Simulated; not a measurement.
**AlH₄+ (singlet): one geometry, many settings at distance Al1–H5 = 2.132 Å**

What do other methods and options give for AlH₄+ (singlet) at this geometry, and how long do they take?

Program: an electronic-structure code, Gaussian basis. Level of theory: the settings change from run to run. These are calculated values, not measurements.

47 further runs of the same task are left out: 33 for a known fault of the program, 9 that didn't finish, 5 set aside as unsound or not needed.

### 1 The geometry

The geometry derives from a PBE0/def2-TZVP stationary point (not a proven minimum). One bond is set to the value named and the two fragments are kept rigid.

5 atoms, charge 1, spin multiplicity 1.

Atoms are counted from 1 here; the program's logs count them from 0.

Bond lengths: Al1–H4 1.552 Å, H2–H3 0.770 Å.

### 2 CASSCF(2,3)/cc-pVDZ

in.yaml reads:

```yaml
crystal:
  periodic: [false, false, false]
  atoms:
    - {symbol: Al, position_ang: [0.000000, 0.018665, -0.115994]}
    - {symbol: H, position_ang: [0.000000, -0.366128, 1.925056]}
    - {symbol: H, position_ang: [-0.000001, 0.403458, 1.925056]}
    - {symbol: H, position_ang: [-0.000002, 1.555600, -0.332145]}
    - {symbol: H, position_ang: [0.000003, -2.092559, -0.412913]}
basis:
  gaussian: {orbitals: cc-pVDZ}
total_charge: 1
correlation: {active_space: {window: {electrons: 2, orbitals: 3}}}
accuracy: high
scf: {lower_state_search: full}
output: {forces: true}
```

Run with:

```sh
> dft run in.yaml --threads 1 --pin off --events-out ev --progress --plain --max-ram 2393MiB
```

The log of the run:

```text
Functional definition: HF
  name "HF"
  cite "Fock, Z. Phys. 61, 126 (1930) doi:10.1007/BF01340294"
  parent pbe
  exchange = exact_x
  correlation = 0
803 factors; integrals over basis functions are off by at most 3.9e-9 eV
mean field evaluation 1: about -6635.3395 eV, gradient 8.3e0 eV
mean field evaluation 2: about -6635.3392 eV, gradient 8.3e0 eV
mean field evaluation 4: about -6635.8218 eV, gradient 2.6e-1 eV
mean field evaluation 8: about -6635.8221 eV, gradient 4.4e-4 eV
mean field -6635.82209285 eV, -243.8619639904 hartree, gradient 1.7e-8 eV, S^2 0.000000; 0 other end points of the search recorded, 0 dependent functions left out
reference -6635.82209285 eV, -243.8619639904 hartree; 8, 8 occupied and 30, 30 virtual orbitals, 803 factors
state -6636.70772246 eV, -243.8945102784 hartree
the calculation of the forces begins
Total energy: -6636.70772246 eV, -243.8945102784 hartree
Atom 0 at     0.000000     0.018665    -0.115994 Å, force     0.000004    -2.700724    -0.633700 eV/Å
Atom 1 at     0.000000    -0.366128     1.925056 Å, force    -0.000000     0.273753     0.107744 eV/Å
Atom 2 at    -0.000001     0.403458     1.925056 Å, force     0.000000    -0.259537     0.148095 eV/Å
Atom 3 at    -0.000002     1.555600    -0.332145 Å, force     0.000000    -0.053363     0.002536 eV/Å
Atom 4 at     0.000003    -2.092559    -0.412913 Å, force    -0.000004     2.739872     0.375325 eV/Å
Dipole moment:    -0.000000     0.004146     0.231289 e Å
```

Run time: 1.7 s. Hardware: 1 thread of Arm Neoverse V2, shared host.

From the report: 9 determinants; active occupations 1.90, 0.09, 0.00.

### 3 CASSCF(2,9)/cc-pVDZ

Edit in.yaml of step 2 so:

```diff
@@ -11,5 +11,4 @@
 total_charge: 1
-correlation: {active_space: {window: {electrons: 2, orbitals: 3}}}
+correlation: {active_space: {window: {electrons: 2, orbitals: 9}, states: [{multiplicity: 1, weights: [0.5, 0.5]}, {multiplicity: 3, weights: [1]}], root: 1}}
 accuracy: high
-scf: {lower_state_search: full}
 output: {forces: true}
```

The command is unchanged.

The log of the run:

```text
Functional definition: HF
  name "HF"
  cite "Fock, Z. Phys. 61, 126 (1930) doi:10.1007/BF01340294"
  parent pbe
  exchange = exact_x
  correlation = 0
803 factors; integrals over basis functions are off by at most 3.9e-9 eV
mean field evaluation 1: about -6635.3395 eV, gradient 8.3e0 eV
mean field evaluation 2: about -6635.3392 eV, gradient 8.3e0 eV
mean field evaluation 4: about -6635.8218 eV, gradient 2.6e-1 eV
mean field evaluation 8: about -6635.8221 eV, gradient 4.4e-4 eV
mean field -6635.82209285 eV, -243.8619639904 hartree, gradient 1.7e-8 eV, S^2 0.000000; 0 other end points of the search recorded, 0 dependent functions left out
reference -6635.82209285 eV, -243.8619639904 hartree; 8, 8 occupied and 30, 30 virtual orbitals, 803 factors
state -6636.80748810 eV, -243.8981765981 hartree
state -6631.46697993 eV, -243.7019165426 hartree
state -6633.17108415 eV, -243.7645412177 hartree
the calculation of the forces begins
Total energy: -6631.46697993 eV, -243.7019165426 hartree
Atom 0 at     0.000000     0.018665    -0.115994 Å, force    -0.000001     0.321793     0.535439 eV/Å
Atom 1 at     0.000000    -0.366128     1.925056 Å, force     0.000000    -0.005163    -0.048457 eV/Å
Atom 2 at    -0.000001     0.403458     1.925056 Å, force     0.000000    -0.322885    -0.044015 eV/Å
Atom 3 at    -0.000002     1.555600    -0.332145 Å, force     0.000000    -0.103698    -0.443156 eV/Å
Atom 4 at     0.000003    -2.092559    -0.412913 Å, force    -0.000000     0.109953     0.000190 eV/Å
Dipole moment:     0.000001    -0.603427     0.113030 e Å
```

Wall time 3.2 s (1 thread of Arm Neoverse V2, shared host).

From the report: 81 determinants; active occupations (of the averaged states) 1.20, 0.54, 0.25, 0.00, 0.00, 0.00, 0.00, 0.00, 0.00.

### 4 NEVPT4(SD)(4,6)/STO-3G

Edit in.yaml of step 3 so:

```diff
@@ -9,6 +9,5 @@
 basis:
-  gaussian: {orbitals: cc-pVDZ}
+  gaussian: {orbitals: STO-3G}
 total_charge: 1
-correlation: {active_space: {window: {electrons: 2, orbitals: 9}, states: [{multiplicity: 1, weights: [0.5, 0.5]}, {multiplicity: 3, weights: [1]}], root: 1}}
+correlation: {method: fic_nevpt4_sd, electrons: all, active_space: {window: {electrons: 4, orbitals: 6}, states: [{multiplicity: 1, weights: [1, 0.5, 1]}]}}
 accuracy: high
-output: {forces: true}
```

The command is unchanged.

The log of the run:

```text
Functional definition: HF
  name "HF"
  cite "Fock, Z. Phys. 61, 126 (1930) doi:10.1007/BF01340294"
  parent pbe
  exchange = exact_x
  correlation = 0
201 factors; integrals over basis functions are off by at most 2.0e-8 eV
mean field evaluation 1: about -6556.4630 eV, gradient 1.2e1 eV
mean field evaluation 2: about -6556.4491 eV, gradient 1.2e1 eV
mean field evaluation 4: about -6557.2308 eV, gradient 7.7e-1 eV
mean field evaluation 8: about -6557.2339 eV, gradient 5.1e-5 eV
mean field -6557.23385176 eV, -240.9738993996 hartree, gradient 1.1e-8 eV, S^2 0.000000; 0 other end points of the search recorded, 0 dependent functions left out; unrestricted orbitals would lower it
reference -6557.23385176 eV, -240.9738993996 hartree; 8, 8 occupied and 5, 5 virtual orbitals, 201 factors
state -6559.34210632 eV, -241.0513763255 hartree
state -6552.86356440 eV, -240.8132943012 hartree
state -6551.27059269 eV, -240.7547536705 hartree
state -6559.34210632 eV, -241.0513763255 hartree; corrected -6560.11430511 eV, -241.0797541075 hartree
state -6552.86356440 eV, -240.8132943012 hartree; corrected -6553.61239174 eV, -240.8408131982 hartree
state -6551.27059269 eV, -240.7547536705 hartree; corrected -6552.05406344 eV, -240.7835456896 hartree
Total energy: -6555.58982577 eV, -240.9134825585 hartree
```

Run time: 0.54 s. Hardware: 1 thread of Arm Neoverse V2, shared host.

From the report: 125 determinants; active occupations (of the averaged states) 1.90, 1.29, 0.39, 0.21, 0.19, 0.03.

### 5 CCSDT/cc-pVDZ

Edit in.yaml of step 4 so:

```diff
@@ -9,5 +9,6 @@
 basis:
-  gaussian: {orbitals: STO-3G}
+  gaussian: {orbitals: cc-pVDZ, fitting: {mean_field: def2-universal-jkfit}}
 total_charge: 1
-correlation: {method: fic_nevpt4_sd, electrons: all, active_space: {window: {electrons: 4, orbitals: 6}, states: [{multiplicity: 1, weights: [1, 0.5, 1]}]}}
-accuracy: high
+magnetization: {spin_polarized: true, initial_magnetization: 0}
+hamiltonian: {xc: {name: PBE}}
+correlation: {method: ccsdt, electrons: valence}
```

Launched as before.

The log of the run:

```text
Functional definition: PBE
  name "PBE"
  cite "Perdew, Burke & Ernzerhof, Phys. Rev. Lett. 77, 3865 (1996) doi:10.1103/PhysRevLett.77.3865"
  parent pbe
  parameter kappa = 0.804
  parameter beta = 0.06672455060314922
  exchange = pbe_x(kappa = kappa, mu = beta*pi^2/3)
  correlation = pbe_c(beta = beta)
200 factors; integrals over basis functions are off by at most 5.2e-1 eV
mean field evaluation 1: about -6646.3009 eV, gradient 9.9e0 eV
mean field evaluation 2: about -6646.3010 eV, gradient 9.9e0 eV
mean field evaluation 4: about -6647.2284 eV, gradient 1.2e0 eV
mean field evaluation 8: about -6647.2439 eV, gradient 1.5e-2 eV
mean field -6647.24388401 eV, -244.2817070737 hartree, gradient 2.5e-6 eV, S^2 0.000000; 0 other end points of the search recorded, 0 dependent functions left out
5 core orbitals not correlated: weight in the atoms' cores, before any rotation towards them, 1.000 or more for the frozen orbitals, at most 0.000 for the correlated occupied ones
reference -6635.48725368 eV, -243.8496588778 hartree; 3, 3 occupied and 30, 30 virtual orbitals, 200 factors
second order -2.40857740 eV of doubles, -0.19434855 eV of singles
cycle   1  -3.10000791 eV  change   -5.0e-1 eV  update   6.5e-2
cycle   2  -3.38359794 eV  change   -2.8e-1 eV  update   3.0e-2
cycle   3  -3.39923102 eV  change   -1.6e-2 eV  update   9.8e-3
cycle   4  -3.40338800 eV  change   -4.2e-3 eV  update   4.7e-3
cycle   5  -3.40478364 eV  change   -1.4e-3 eV  update   1.5e-3
cycle   6  -3.40447198 eV  change    3.1e-4 eV  update   7.2e-4
cycle   7  -3.40474199 eV  change   -2.7e-4 eV  update   2.4e-4
cycle   8  -3.40485764 eV  change   -1.2e-4 eV  update   7.1e-5
cycle   9  -3.40483573 eV  change    2.2e-5 eV  update   2.5e-5
cycle  10  -3.40483027 eV  change    5.5e-6 eV  update   7.8e-6
cycle  11  -3.40482980 eV  change    4.8e-7 eV  update   2.5e-6
cycle  12  -3.40483006 eV  change   -2.6e-7 eV  update   7.6e-7
cycle  13  -3.40483037 eV  change   -3.1e-7 eV  update   2.9e-7
Total energy: -6638.89208404 eV, -243.9747840859 hartree
```

Run time: 1.9 s. Hardware: 1 thread of Arm Neoverse V2, shared host.

From the report: ⟨S²⟩ of the determinant 0.000 (pure singlet: 0.00); correlation -3.4048 eV; T1 0.026; largest double amplitude 0.18. The orbitals are Kohn-Sham ones, so correlation energy and T1 don't compare with those on Hartree-Fock orbitals.

### 6 MRCISD+Q(relaxed)(6,5)/cc-pVDZ

Edit in.yaml of step 5 so:

```diff
@@ -11,4 +11,3 @@
 total_charge: 1
-magnetization: {spin_polarized: true, initial_magnetization: 0}
-hamiltonian: {xc: {name: PBE}}
-correlation: {method: ccsdt, electrons: valence}
+correlation: {method: fic_mrcisd_q_relaxed, electrons: outside_noble_gas, active_space: {window: {electrons: 6, orbitals: 5}, states: [{multiplicity: 1, weights: [1, 0.5]}, {multiplicity: 3, weights: [1]}], root: 1}}
+scf: {lower_state_search: off}
```

Same command.

The log of the run:

```text
Functional definition: HF
  name "HF"
  cite "Fock, Z. Phys. 61, 126 (1930) doi:10.1007/BF01340294"
  parent pbe
  exchange = exact_x
  correlation = 0
these checks for a lower state are left out or cut short: stability, starts, cluster_reference, orbital_swaps, neighbouring_geometries, increment
200 factors; integrals over basis functions are off by at most 5.2e-1 eV
mean field evaluation 1: about -6635.3407 eV, gradient 8.3e0 eV
mean field evaluation 2: about -6635.7820 eV, gradient 2.2e0 eV
mean field evaluation 4: about -6635.8230 eV, gradient 2.6e-1 eV
mean field evaluation 8: about -6635.8236 eV, gradient 4.8e-7 eV
mean field -6635.82357817 eV, -243.8620185751 hartree, gradient 4.8e-7 eV, S^2 0.000000; 0 other end points of the search recorded, 0 dependent functions left out
reference -6635.82357817 eV, -243.8620185751 hartree; 8, 8 occupied and 30, 30 virtual orbitals, 200 factors
state -6636.54976180 eV, -243.8887053312 hartree
state -6631.86756673 eV, -243.7166378361 hartree
contracted CI cycle   1: correlation 0.00000000 eV, 0.0000000000 hartree, residual 1.15e1 eV
contracted CI cycle   2: correlation -2.18296032 eV, -0.0802223121 hartree, residual 2.47e0 eV
contracted CI cycle   3: correlation -2.29895694 eV, -0.0844851094 hartree, residual 1.06e0 eV
contracted CI cycle   4: correlation -2.31796429 eV, -0.0851836167 hartree, residual 3.01e-1 eV
contracted CI cycle   5: correlation -2.31977301 eV, -0.0852500858 hartree, residual 1.13e-1 eV
contracted CI cycle   6: correlation -2.32000595 eV, -0.0852586460 hartree, residual 4.28e-2 eV
contracted CI cycle   7: correlation -2.32004003 eV, -0.0852598985 hartree, residual 1.32e-2 eV
contracted CI cycle   8: correlation -2.32004348 eV, -0.0852600253 hartree, residual 4.13e-3 eV
contracted CI cycle   9: correlation -2.32004385 eV, -0.0852600389 hartree, residual 1.42e-3 eV
contracted CI cycle  10: correlation -2.32004389 eV, -0.0852600405 hartree, residual 4.56e-4 eV
state -6636.54976180 eV, -243.8887053312 hartree; corrected -6638.99406241 eV, -243.9785317217 hartree
contracted CI cycle   1: correlation 0.00000000 eV, 0.0000000000 hartree, residual 1.07e1 eV
contracted CI cycle   2: correlation -2.13682220 eV, -0.0785267676 hartree, residual 2.28e0 eV
contracted CI cycle   3: correlation -2.23838229 eV, -0.0822590318 hartree, residual 7.88e-1 eV
contracted CI cycle   4: correlation -2.24928485 eV, -0.0826596937 hartree, residual 2.99e-1 eV
contracted CI cycle   5: correlation -2.25117010 eV, -0.0827289754 hartree, residual 9.91e-2 eV
contracted CI cycle   6: correlation -2.25138774 eV, -0.0827369734 hartree, residual 3.22e-2 eV
contracted CI cycle   7: correlation -2.25140832 eV, -0.0827377298 hartree, residual 9.02e-3 eV
contracted CI cycle   8: correlation -2.25141020 eV, -0.0827377988 hartree, residual 3.54e-3 eV
contracted CI cycle   9: correlation -2.25141056 eV, -0.0827378122 hartree, residual 1.73e-3 eV
contracted CI cycle  10: correlation -2.25141065 eV, -0.0827378154 hartree, residual 9.64e-4 eV
state -6631.86756673 eV, -243.7166378361 hartree; corrected -6634.25834914 eV, -243.8044974690 hartree
state -6633.21054874 eV, -243.7659915147 hartree
contracted CI cycle   1: correlation 0.00000000 eV, 0.0000000000 hartree, residual 1.10e1 eV
contracted CI cycle   2: correlation -2.08925674 eV, -0.0767787692 hartree, residual 2.15e0 eV
contracted CI cycle   3: correlation -2.18900047 eV, -0.0804442835 hartree, residual 6.94e-1 eV
contracted CI cycle   4: correlation -2.20006303 eV, -0.0808508251 hartree, residual 2.50e-1 eV
contracted CI cycle   5: correlation -2.20215510 eV, -0.0809277071 hartree, residual 1.44e-1 eV
contracted CI cycle   6: correlation -2.20276628 eV, -0.0809501678 hartree, residual 7.25e-2 eV
contracted CI cycle   7: correlation -2.20292062 eV, -0.0809558396 hartree, residual 3.03e-2 eV
contracted CI cycle   8: correlation -2.20294237 eV, -0.0809566389 hartree, residual 1.06e-2 eV
contracted CI cycle   9: correlation -2.20294534 eV, -0.0809567479 hartree, residual 4.04e-3 eV
contracted CI cycle  10: correlation -2.20294575 eV, -0.0809567630 hartree, residual 1.74e-3 eV
contracted CI cycle  11: correlation -2.20294582 eV, -0.0809567656 hartree, residual 6.28e-4 eV
state -6633.21054874 eV, -243.7659915147 hartree; corrected -6635.54185905 eV, -243.8516655884 hartree
Total energy: -6634.25834914 eV, -243.8044974690 hartree
Checks for a lower state left out: stability, starts, cluster_reference, orbital_swaps, neighbouring_geometries, increment
```

Run time: 0.66 s. Hardware: 1 thread of Arm Neoverse V2, shared host.

From the report: 52 determinants; active occupations (of the averaged states) 2.00, 1.97, 1.34, 0.47, 0.21.

### 7 CCSDT/cc-pVDZ

in.yaml reads:

```yaml
crystal:
  periodic: [false, false, false]
  atoms:
    - {symbol: Al, position_ang: [0.000000, 0.018665, -0.115994]}
    - {symbol: H, position_ang: [0.000000, -0.366128, 1.925056]}
    - {symbol: H, position_ang: [-0.000001, 0.403458, 1.925056]}
    - {symbol: H, position_ang: [-0.000002, 1.555600, -0.332145]}
    - {symbol: H, position_ang: [0.000003, -2.092559, -0.412913]}
basis:
  gaussian: {orbitals: cc-pVDZ}
total_charge: 1
magnetization: {spin_polarized: false}
hamiltonian: {xc: {name: r2SCAN}}
correlation: {method: ccsdt, electrons: outside_noble_gas}
output: {forces: true}
```

Same command.

The log of the run:

```text
Functional definition: r2SCAN
  name "r2SCAN"
  cite "Furness, Kaplan, Ning, Perdew & Sun, J. Phys. Chem. Lett. 11, 8208 (2020) doi:10.1021/acs.jpclett.0c02405"
  cite "Furness, Kaplan, Ning, Perdew & Sun, J. Phys. Chem. Lett. 11, 9248 (2020) doi:10.1021/acs.jpclett.0c03077"
  parent r2scan
  parameter k0 = 0.174
  parameter k1 = 0.065
  parameter a1 = 4.9479
  exchange = r2scan_x(k0 = k0, k1 = k1, a1 = a1)
  correlation = r2scan_c
696 factors; integrals over basis functions are off by at most 2.1e-7 eV
mean field evaluation 1: about -6649.7418 eV, gradient 1.1e1 eV
mean field evaluation 2: about -6649.7380 eV, gradient 1.1e1 eV
mean field evaluation 4: about -6650.3106 eV, gradient 1.2e0 eV
mean field evaluation 8: about -6650.3191 eV, gradient 8.9e-3 eV
mean field evaluation 16: about -6650.3191 eV, gradient 3.6e-6 eV
mean field -6650.31911244 eV, -244.3947196341 hartree, gradient 3.6e-6 eV, S^2 0.000000; 0 other end points of the search recorded, 0 dependent functions left out
5 core orbitals not correlated: weight in the atoms' cores, before any rotation towards them, 1.000 or more for the frozen orbitals, at most 0.000 for the correlated occupied ones
reference -6635.62280589 eV, -243.8546403296 hartree; 3, 3 occupied and 30, 30 virtual orbitals, 696 factors
second order -2.38386664 eV of doubles, -0.12286991 eV of singles
cycle   1  -3.00235797 eV  change   -5.0e-1 eV  update   6.4e-2
cycle   2  -3.28694505 eV  change   -2.8e-1 eV  update   3.0e-2
cycle   3  -3.30243272 eV  change   -1.5e-2 eV  update   9.9e-3
cycle   4  -3.30699407 eV  change   -4.6e-3 eV  update   4.8e-3
cycle   5  -3.30825108 eV  change   -1.3e-3 eV  update   1.6e-3
cycle   6  -3.30799365 eV  change    2.6e-4 eV  update   7.3e-4
cycle   7  -3.30826382 eV  change   -2.7e-4 eV  update   2.5e-4
cycle   8  -3.30837154 eV  change   -1.1e-4 eV  update   7.1e-5
cycle   9  -3.30834956 eV  change    2.2e-5 eV  update   2.5e-5
cycle  10  -3.30834445 eV  change    5.1e-6 eV  update   7.9e-6
cycle  11  -3.30834349 eV  change    9.6e-7 eV  update   2.5e-6
cycle  12  -3.30834399 eV  change   -5.0e-7 eV  update   8.3e-7
cycle  13  -3.30834408 eV  change   -9.4e-8 eV  update   3.1e-7
the calculation of the forces begins
Total energy: -6638.93114997 eV, -243.9762197321 hartree
Atom 0 at     0.000000     0.018665    -0.115994 Å, force     0.000004    -3.014085    -0.563814 eV/Å
Atom 1 at     0.000000    -0.366128     1.925056 Å, force     0.000000    -0.248005     0.070428 eV/Å
Atom 2 at    -0.000001     0.403458     1.925056 Å, force    -0.000000     0.261848     0.121442 eV/Å
Atom 3 at    -0.000002     1.555600    -0.332145 Å, force    -0.000000     0.134569    -0.023595 eV/Å
Atom 4 at     0.000003    -2.092559    -0.412913 Å, force    -0.000004     2.865672     0.395539 eV/Å
Dipole moment:    -0.000000     0.009031     0.220745 e Å
```

It took 5 s on 1 thread of Arm Neoverse V2, shared host.

From the report: correlation -3.3083 eV; T1 0.017; largest double amplitude 0.18. The orbitals are Kohn-Sham ones, so correlation energy and T1 don't compare with those on Hartree-Fock orbitals.

### 8 The runs in one table

Where basis and cores are those of an earlier FCI/cc-pVDZ run (-6638.9619 eV), and the state is the same kind, the miss against it is given.

```csv
level,correlated,functions,energy (eV),from FCI (meV),time
"CASSCF(2,3)/cc-pVDZ",,38,-6636.7077,2254.1,1.7 s
"CASSCF(2,9)/cc-pVDZ (excited root 1 of an average)",,38,-6631.4670,,3.2 s
"NEVPT4(SD)(4,6)/STO-3G (mean of several states)",all,13,-6555.5898,,0.54 s
CCSDT/cc-pVDZ (on PBE orbitals),valence,38,-6638.8921,69.8,1.9 s
"MRCISD+Q(relaxed)(6,5)/cc-pVDZ (excited root 1 of an average)",outside noble gas,38,-6634.2583,,0.66 s
CCSDT/cc-pVDZ (on r2SCAN orbitals),outside noble gas,38,-6638.9311,30.7,5 s
```

### 9 Results

```
quantity                                                    value
    runs                                                        6
quickest  NEVPT4(SD)(4,6)/STO-3G (mean of several states), 0.54 s
 slowest                  CCSDT/cc-pVDZ (on r2SCAN orbitals), 5 s
```

Total energies in different bases, with other cores or another treatment of relativity can't be set against each other. CCSDT/cc-pVDZ (on r2SCAN orbitals) took 9 times as long as NEVPT4(SD)(4,6)/STO-3G (mean of several states); the jobs differ in more than the method. Among the correlated runs with a miss given, it spans +31 to +70 meV. Hartree-Fock, CASSCF and CASCI lack dynamic correlation by design. Cores frozen from Kohn-Sham orbitals shift the total energy.
